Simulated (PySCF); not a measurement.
Computed and published core binding energies of `CCCO`

Measured values to reproduce (core binding energies): C 1s of C3 292.13 eV [1]; O 1s of O4 538.62 eV [1]. Sources and the comparison follow the method.

Species: C3H8O.
SMILES with atom numbers: `[CH3:1][CH2:2][CH2:3][OH:4]`

Theory: delta-SCF UKS SCAN, pcX-2 on the ionised atom, pcseg-1 elsewhere, spin-free X2C (PySCF). Each binding energy is the total energy of the core-ionised species, with the hole localised on one atom, minus that of the ground state; both are solved self-consistently, so orbital relaxation is included.

| atom | environment | level | this calculation (eV) | reference (eV) | difference (eV) | source |
| --- | --- | --- | --- | --- | --- | --- |
| C3 | carbinol carbon (C–OH) | C 1s | 292.09 | 292.13 | -0.04 | [1] |
| O4 | alcohol oxygen | O 1s | 538.72 | 538.62 | +0.10 | [1] |

[1] measured, gas; Abu-samha, Wang, Carroll, Saethre, Boerve, Phys. Chem. Chem. Phys. 2026 (oxygen 1s photoelectron spectroscopy of gaseous alcohols) Note: vertical.

Task: How well does this level of theory reproduce the measurements here?

Result: Over the 2 different measured values (2 distinct lines) the mean signed difference is +0.03 eV, the mean unsigned one 0.07 eV and the largest 0.10 eV. The calculation is vertical and has no vibrational structure, and measured positions depend on the energy calibration.

Task: What does the calculation give for the levels without a reference value here?

Result: C1 C 1s 290.80 eV; C2 C 1s 290.72 eV.

Lowest listed C 1s: C2, bonded to 2 C and 2 H. Highest, 1.37 eV above it: C3, bonded to O, C and 2 H.

One conformer (not necessarily the lowest) at the PBE0-D3(BJ)/def2-SVP geometry, without solvent, vibrations or thermal averaging.

Conformer computed: `[CH3:1][CH2:2][CH2:3][OH:4]`: C1–C2–C3–O4 177°, H–O4–C3–C2 61°.

Run time: the PySCF run behind this (12 atoms in its input) took 21 s (wall time) on one thread of Arm Neoverse V1, with a peak memory of 0.41 GiB. The host was shared, so the time is rough.
